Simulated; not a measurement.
With DFT-r²SCAN+D4 with PAW potentials, Bi in the A7 (α-As type) structure (R-3m) relaxes to a = 4.523 Å, c = 12.148 Å.

Electronic character: no gap, with almost no states at the Fermi level (zero-gap or semimetallic).

Measured, for comparison: V (Å³/atom) 35.13 [static lattice; 0 K; as given in K. Lejaeghere, V. Van Speybroeck, G. Van Oost et al., Critical reviews in solid state and materials sciences (2013), arXiv:1204.2733] against 35.87. The calculation is for a static lattice.

The r²SCAN+D4 relaxation kept the symmetry of its start. The pairwise dispersion correction was not fitted to metals. Axis ratios of metals converge slowly with the k-mesh, so a and c are less sure than the volume. Scalar-relativistic: spin–orbit coupling is off unless named, which matters more the heavier the elements.

Potentials: the later of the program's two PAW sets.
